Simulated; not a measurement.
## Data sheet: AlNi (DFT)

AlNi:
```cif
data_AlNi
_chemical_formula_sum 'Ni1 Al1'
_space_group_name_H-M_alt 'Pm-3m'
_space_group_IT_number 221
_space_group_name_Hall '-P 4 2 3'
_cell_length_a 2.86334
_cell_length_b 2.86334
_cell_length_c 2.86334
_cell_angle_alpha 90.000
_cell_angle_beta 90.000
_cell_angle_gamma 90.000
loop_
_atom_site_label
_atom_site_type_symbol
_atom_site_symmetry_multiplicity
_atom_site_Wyckoff_symbol
_atom_site_fract_x
_atom_site_fract_y
_atom_site_fract_z
_atom_site_occupancy
Ni1 Ni 1 a 0.00000 0.00000 0.00000 1
Al1 Al 1 b 0.50000 0.50000 0.50000 1
```

Space group Pm-3m (No. 221), CsCl type; conventional cell a = 2.8633 Å, b = 2.8633 Å, c = 2.8633 Å, α = 90.00°, β = 90.00°, γ = 90.00°.

Method: r²SCAN (plane waves, PAW). Structure relaxed to zero pressure with the same functional. Other levels are named where they apply.

Cell and energy:

* **Volume per atom**: 11.74 Å³
* **Density**: 6.06 g/cm³
* **Formation energy from the elements (no fitted shifts)**: -0.68 eV/atom

Electronic structure:

- Electronic character = metallic (no gap)
- Density of states at the Fermi level = 0.40 states/eV per atom (mean over ±0.08 eV)

Magnetism:

Magnetic order: non-magnetic (starting moments vanished)

Mechanics:

- Bulk modulus (Birch–Murnaghan fit) = 176 GPa
- Pressure derivative B′ = 4.3
- Elastic constants (relaxed ions, GPa) = C11 = 231, C12 = 149, C44 = 135
- Mechanical stability = stable (all eigenvalues of C positive)
- Hill bulk and shear moduli = 176 and 83.9 GPa
- Young's modulus = 217 GPa
- Poisson's ratio = 0.29
- Debye temperature from the elastic constants = 544 K

Charges:

- Bader charges = Ni -1.88, Al +1.88 e

Measured values beside these (the calculation is for a static lattice, so differences also hold thermal and zero-point effects unless the basis says static lattice):

| quantity | measured | r²SCAN | basis and source |
|---|---|---|---|
| a (Å) | 2.882 | 2.863 | static lattice; 0 K; as given in H. Levämäki, M. P. J. Punkkinen, K. Kokko et al., Physical Review B (2014), arXiv:1402.3671 |
| B₀ (GPa) | 156 | 176 | room temperature; as given in arXiv:1910.09660 |
| ΔH_f (eV/atom) | -0.64 | -0.68 | room temperature; 298 K; as given in Amanda Wang, Ryan Kingsbury, Matthew McDermott et al., Scientific Reports (2021), doi:10.1038/s41598-021-94550-5 |

The r²SCAN relaxation kept the symmetry of its start. The workflow began spin-polarised and lost its moments. The cell computed holds one magnetic atom, so no antiferromagnetic order was within reach. As this level gives no gap, shear constants depend on the k-mesh and smearing (Fermi–Dirac, 0.1 eV here). The references are the lowest solids computed at this level, not always the standard phases.

Potentials: the later of the program's two PAW sets.
